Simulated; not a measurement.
In the unnamed program at the PBE level (PAW), CaBr₂ in the orthorhombic phase (Pnnm; Br on 4g, Ca on 2a) relaxes to a = 6.710 Å, b = 6.967 Å, c = 4.384 Å. Ca has 6 nearest neighbours from 2.91 Å (octahedral). Against the elements it lies at -2.05 eV/atom, with no fitted shifts.

The Kohn–Sham gap is 4.55 eV (direct). The valence maximum lies at Γ and the conduction minimum at Γ. Electrons at the band edge weigh 0.56, 1.1, 1.1 mₑ (principal values).

The bulk modulus is 20.0 GPa.

Measured, for comparison: ΔH_f (eV/atom) -2.36 [room temperature; 298 K; as given in Amanda Wang, Ryan Kingsbury, Matthew McDermott et al., Scientific Reports (2021), doi:10.1038/s41598-021-94550-5] against -2.05. The calculation is for a static lattice.

The workflow started from an entry of the Crystallography Open Database (COD). Whether it is the stable phase at ambient conditions was not checked. The PBE relaxation kept the symmetry of its start; whether a distortion lowers the energy is not shown. The references are the lowest solids computed at this level, not always the standard phases. Spin–orbit coupling is left out wherever it is not named.

Potentials: the later of the program's two PAW sets.
